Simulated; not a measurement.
# AlH₄ (doublet): wave-function methods side by side at distance Al1–H4 along a hydrogen transfer = 1.586 Å, cc-pVDZ, part 2 of 2

Gaussian basis; cc-pVDZ, core rule «outside noble gas», up to 5 orbitals frozen. The steps go on from the part before.

## (10) CCSDTQ on UHF

Input file in.yaml:

```yaml
crystal:
  periodic: [false, false, false]
  atoms:
    - {symbol: Al, position_ang: [-0.085736, 0.000000, 0.000000]}
    - {symbol: H, position_ang: [-0.878659, 1.373384, 0.000000]}
    - {symbol: H, position_ang: [-0.878659, -1.373384, 0.000000]}
    - {symbol: H, position_ang: [1.500112, 0.000000, 0.000000]}
    - {symbol: H, position_ang: [2.552264, 0.000000, 0.000000]}
basis:
  gaussian: {orbitals: cc-pVDZ}
magnetization: {spin_polarized: true, initial_magnetization: 1}
correlation: {method: ccsdtq, electrons: outside_noble_gas}
```

Run with:

```
$ dft run in.yaml --threads 2 --pin off --events-out ev --progress --plain --max-ram 15360MiB --backend cuda --devices 0, --max-vram 18GiB
```

Standard output:

```text
Functional definition: HF
  name "HF"
  cite "Fock, Z. Phys. 61, 126 (1930) doi:10.1007/BF01340294"
  parent pbe
  exchange = exact_x
  correlation = 0
676 factors; integrals over basis functions are off by at most 2.3e-7 eV
mean field evaluation 1: about -6641.5657 eV, gradient 7.2e0 eV
mean field evaluation 2: about -6641.5840 eV, gradient 7.2e0 eV
mean field evaluation 4: about -6642.4235 eV, gradient 1.2e0 eV
mean field evaluation 8: about -6642.4631 eV, gradient 7.6e-4 eV
mean field evaluation 16: about -6642.4566 eV, gradient 4.5e-1 eV
mean field evaluation 32: about -6640.3939 eV, gradient 6.6e-3 eV
mean field -6642.46307979 eV, -244.1060157592 hartree, gradient 8.7e-6 eV, S^2 0.767990; 1 other end points of the search recorded, 0 dependent functions left out
determinant -6642.46307979 eV, -244.1060157592 hartree, with singles and doubles -6645.55503464 eV, -244.2196430041 hartree
determinant -6640.39389682 eV, -244.0299746874 hartree, with singles and doubles -6643.93674267 eV, -244.1601718709 hartree
5 core orbitals not correlated: weight in the atoms' cores, before any rotation towards them, 1.000 or more for the frozen orbitals, at most 0.000 for the correlated occupied ones
reference -6642.46307979 eV, -244.1060157592 hartree; 4, 3 occupied and 29, 30 virtual orbitals, 676 factors
second order -2.33400063 eV of doubles, -0.00000000 eV of singles
cycle   1  -2.85963423 eV  change   -5.3e-1 eV  update   5.8e-2
cycle   2  -3.12414475 eV  change   -2.6e-1 eV  update   2.6e-2
cycle   3  -3.14273372 eV  change   -1.9e-2 eV  update   9.9e-3
cycle   4  -3.15154829 eV  change   -8.8e-3 eV  update   4.8e-3
cycle   5  -3.15203329 eV  change   -4.8e-4 eV  update   2.2e-3
cycle   6  -3.15191178 eV  change    1.2e-4 eV  update   8.9e-4
cycle   7  -3.15236268 eV  change   -4.5e-4 eV  update   3.5e-4
cycle   8  -3.15246859 eV  change   -1.1e-4 eV  update   1.4e-4
cycle   9  -3.15239669 eV  change    7.2e-5 eV  update   5.9e-5
cycle  10  -3.15238640 eV  change    1.0e-5 eV  update   2.7e-5
cycle  11  -3.15238863 eV  change   -2.2e-6 eV  update   1.3e-5
cycle  12  -3.15239366 eV  change   -5.0e-6 eV  update   5.3e-6
cycle  13  -3.15239504 eV  change   -1.4e-6 eV  update   2.4e-6
cycle  14  -3.15239292 eV  change    2.1e-6 eV  update   1.1e-6
cycle  15  -3.15239210 eV  change    8.1e-7 eV  update   5.2e-7
cycle  16  -3.15239189 eV  change    2.2e-7 eV  update   3.2e-7
Total energy: -6645.61547168 eV, -244.2218640243 hartree
```

Run time: 7 s. Hardware: 1 × H100 (card shared with other runs) with 2 threads of AMD EPYC 7R13, shared host; peak host memory 0.83 GiB.

From the report: ⟨S²⟩ of the determinant 0.768 (pure doublet: 0.75); correlation -3.1524 eV; T1 0.017; largest double amplitude 0.03.

## (11) CASSCF and MRCISD+Q, 3 electrons in 3 orbitals

in.yaml, as its differences from that of step 10:

```diff
@@ -10,3 +10,3 @@
   gaussian: {orbitals: cc-pVDZ}
-magnetization: {spin_polarized: true, initial_magnetization: 1}
-correlation: {method: ccsdtq, electrons: outside_noble_gas}
+magnetization: {spin_polarized: false, initial_magnetization: 1}
+correlation: {method: fic_mrcisd_q, electrons: outside_noble_gas, active_space: {window: {electrons: 3, orbitals: 3}}}
```

Run with:

```
$ dft run in.yaml --threads 1 --pin off --events-out ev --progress --plain --max-ram 5120MiB --backend cpu
```

Standard output:

```text
Functional definition: HF
  name "HF"
  cite "Fock, Z. Phys. 61, 126 (1930) doi:10.1007/BF01340294"
  parent pbe
  exchange = exact_x
  correlation = 0
352 factors; integrals over basis functions are off by at most 1.0e-3 eV
mean field evaluation 1: about -6641.5456 eV, gradient 8.2e0 eV
mean field evaluation 2: about -6641.5638 eV, gradient 8.3e0 eV
mean field evaluation 4: about -6642.2935 eV, gradient 9.6e-1 eV
mean field evaluation 8: about -6642.3236 eV, gradient 1.5e-1 eV
mean field -6642.32439385 eV, -244.1009191447 hartree, gradient 3.9e-6 eV, S^2 0.750000; 0 other end points of the search recorded, 0 dependent functions left out
reference -6642.32439385 eV, -244.1009191447 hartree; 9, 8 occupied and 29, 30 virtual orbitals, 352 factors
state -6642.80589502 eV, -244.1186139865 hartree
contracted CI cycle   1: correlation 0.00000000 eV, 0.0000000000 hartree, residual 1.22e1 eV
contracted CI cycle   2: correlation -2.56778859 eV, -0.0943644903 hartree, residual 2.12e0 eV
contracted CI cycle   3: correlation -2.64945564 eV, -0.0973656990 hartree, residual 5.82e-1 eV
contracted CI cycle   4: correlation -2.65653822 eV, -0.0976259790 hartree, residual 1.98e-1 eV
contracted CI cycle   5: correlation -2.65729986 eV, -0.0976539687 hartree, residual 7.56e-2 eV
contracted CI cycle   6: correlation -2.65741086 eV, -0.0976580478 hartree, residual 2.72e-2 eV
contracted CI cycle   7: correlation -2.65742700 eV, -0.0976586410 hartree, residual 1.01e-2 eV
contracted CI cycle   8: correlation -2.65742901 eV, -0.0976587149 hartree, residual 3.49e-3 eV
contracted CI cycle   9: correlation -2.65742925 eV, -0.0976587236 hartree, residual 1.12e-3 eV
state -6642.80589502 eV, -244.1186139865 hartree; corrected -6645.62488143 eV, -244.2222098262 hartree
Total energy: -6645.62488143 eV, -244.2222098262 hartree
```

Run time: 0.64 s. Hardware: 1 thread of AMD EPYC 7R13, shared host.

From the report: 9 determinants; active occupations 1.98, 1.00, 0.02.

## (12) CASSCF and NEVPT2, 3 electrons in 3 orbitals

in.yaml, as its differences from that of step 11:

```diff
@@ -11,2 +11,2 @@
 magnetization: {spin_polarized: false, initial_magnetization: 1}
-correlation: {method: fic_mrcisd_q, electrons: outside_noble_gas, active_space: {window: {electrons: 3, orbitals: 3}}}
+correlation: {method: sc_nevpt2, electrons: outside_noble_gas, active_space: {window: {electrons: 3, orbitals: 3}}}
```

Same command.

Standard output:

```text
Functional definition: HF
  name "HF"
  cite "Fock, Z. Phys. 61, 126 (1930) doi:10.1007/BF01340294"
  parent pbe
  exchange = exact_x
  correlation = 0
352 factors; integrals over basis functions are off by at most 1.0e-3 eV
mean field evaluation 1: about -6641.5456 eV, gradient 8.2e0 eV
mean field evaluation 2: about -6641.5638 eV, gradient 8.3e0 eV
mean field evaluation 4: about -6642.2935 eV, gradient 9.6e-1 eV
mean field evaluation 8: about -6642.3236 eV, gradient 1.5e-1 eV
mean field -6642.32439385 eV, -244.1009191447 hartree, gradient 3.9e-6 eV, S^2 0.750000; 0 other end points of the search recorded, 0 dependent functions left out
reference -6642.32439385 eV, -244.1009191447 hartree; 9, 8 occupied and 29, 30 virtual orbitals, 352 factors
state -6642.80589502 eV, -244.1186139865 hartree
state -6642.80589502 eV, -244.1186139865 hartree; corrected -6644.82950797 eV, -244.1929803908 hartree
Total energy: -6644.82950797 eV, -244.1929803908 hartree
```

Wall time 0.82 s (1 thread of AMD EPYC 7R13, shared host).

From the report: 9 determinants; active occupations 1.98, 1.00, 0.02.

## (13) Full CI

in.yaml, as its differences from that of step 12:

```diff
@@ -11,2 +11,2 @@
 magnetization: {spin_polarized: false, initial_magnetization: 1}
-correlation: {method: sc_nevpt2, electrons: outside_noble_gas, active_space: {window: {electrons: 3, orbitals: 3}}}
+correlation: {method: fci, electrons: outside_noble_gas}
```

Run with:

```
$ dft run in.yaml --threads 2 --pin off --events-out ev --progress --plain --max-ram 15360MiB --backend cuda --devices 0, --max-vram 18GiB
```

Standard output:

```text
Functional definition: HF
  name "HF"
  cite "Fock, Z. Phys. 61, 126 (1930) doi:10.1007/BF01340294"
  parent pbe
  exchange = exact_x
  correlation = 0
676 factors; integrals over basis functions are off by at most 2.3e-7 eV
mean field evaluation 1: about -6641.5456 eV, gradient 8.2e0 eV
mean field evaluation 2: about -6641.5638 eV, gradient 8.3e0 eV
mean field evaluation 4: about -6642.2936 eV, gradient 9.6e-1 eV
mean field evaluation 8: about -6642.3237 eV, gradient 1.5e-1 eV
mean field -6642.32444452 eV, -244.1009210069 hartree, gradient 4.0e-6 eV, S^2 0.750000; 0 other end points of the search recorded, 0 dependent functions left out
mean field evaluation 16: about -6641.5840 eV, gradient 7.2e0 eV
5 core orbitals not correlated: weight in the atoms' cores, before any rotation towards them, 1.000 or more for the frozen orbitals, at most 0.000 for the correlated occupied ones
reference -6642.32444452 eV, -244.1009210069 hartree; 4, 3 occupied and 29, 30 virtual orbitals, 676 factors
state -6645.61536915 eV, -244.2218602564 hartree
Total energy: -6645.61536915 eV, -244.2218602564 hartree
```

Run time: 7.5 s. Hardware: 1 × H100 (card shared with other runs) with 2 threads of AMD EPYC 7R13, shared host; peak host memory 0.86 GiB.

From the report: 55,991,320 determinants, symmetry A1.

## (14) Natural occupations

Natural occupations of the FCI state about the gap (report; correlated orbitals 1 to 10): 1.959, 1.950, 1.950, 0.992, 0.032, 0.019, 0.019, 0.014, 0.008, 0.008. The count of effectively unpaired electrons, Σ n²(2 − n)², is 1.03; a single determinant of this spin has 1.

## (15) All levels against the top one

The yardstick is full CI for this spin, exact in this basis with these frozen cores. Rows without a time come out of other runs: HF, MP2 and CCSD of CCSD(T), CCSDT of CCSDT(Q), CASSCF and MRCISD of the multireference runs.

Differences are taken before rounding.

| method | energy from the lowest RHF (meV) | from FCI (meV) | time |
| --- | --- | --- | --- |
| RHF | 0.0 | +3291.0 |  |
| UHF | -138.6 | +3152.3 |  |
| RMP2 | -2470.3 | +820.6 |  |
| UMP2 | -2472.6 | +818.4 |  |
| CISD | -3097.3 | +193.7 | 0.91 s |
| RCCSD | -3228.6 | +62.3 |  |
| UCCSD | -3230.8 | +60.1 |  |
| RCCSD(T) | -3273.7 | +17.2 | 0.97 s |
| UCCSD(T) | -3273.8 | +17.2 | 0.85 s |
| BCCD(T) | -3274.3 | +16.7 | 1.1 s |
| RCCSDT | -3289.3 | +1.7 |  |
| UCCSDT | -3289.5 | +1.5 |  |
| RCCSDT(Q) | -3290.5 | +0.5 | 5.5 s |
| UCCSDT(Q) | -3290.6 | +0.3 | 5.5 s |
| RCCSDTQ | -3290.9 | 0.0 | 8.5 s (GPU) |
| UCCSDTQ | -3291.1 | -0.1 | 7 s (GPU) |
| CASSCF pair | -481.5 | +2809.5 |  |
| NEVPT2 pair | -2505.1 | +785.9 | 0.82 s |
| MRCISD pair | -3138.9 | +152.0 |  |
| MRCISD+Q pair | -3300.5 | -9.5 | 0.64 s |
| FCI | -3291.0 | 0 | 7.5 s (GPU) |

Some runs used a GPU and others CPU threads alone; cost is compared among the CPU runs only.

Among the levels timed on like hardware, those that no quicker one beats, quickest first: MRCISD+Q pair (0.64 s, -9.5 meV); UCCSDT(Q) (5.5 s, +0.3 meV).

## (16) Outcome

What follows sums up all 2 parts.

| quantity | value |
| --- | --- |
| FCI below the RHF energy | -3.2910 eV |
| RMP2 from FCI | +820.6 meV |
| UMP2 from FCI | +818.4 meV |
| RCCSD from FCI | +62.3 meV |
| RCCSD(T) from FCI | +17.2 meV |
| UCCSD(T) from FCI | +17.2 meV |
| RCCSDT(Q) from FCI | +0.5 meV |
| UCCSDT(Q) from FCI | +0.3 meV |
| NEVPT2 pair from FCI | +785.9 meV |
| MRCISD+Q pair from FCI | -9.5 meV |
| levels within 1 kcal/mol (43 meV) | RCCSD(T), UCCSD(T), BCCD(T), RCCSDT, UCCSDT, RCCSDT(Q), UCCSDT(Q), RCCSDTQ, UCCSDTQ, MRCISD+Q pair |
| T1 diagnostic | 0.026 |
| effectively unpaired electrons | 1.03 |

**Reading.** RCCSD(T) lands +17.2 meV from the yardstick (0.5 % of the correlation energy). MRCISD+Q pair falls below full CI: the +Q correction isn't variational, and the cores differ from full CI's. One determinant dominates. Of the multireference levels listed MRCISD+Q pair comes nearest in total energy (-9.5 meV), which doesn't show that its space is the better one. These misses are within one basis, not against nature; the frozen cores of restricted and unrestricted runs differ, which can shift their rows.

For cost: UCCSDT(Q) gets within 0.3 meV in 5.5 s; the quickest level in the cost chart, MRCISD+Q pair, takes 0.64 s and misses by 9.5 meV.
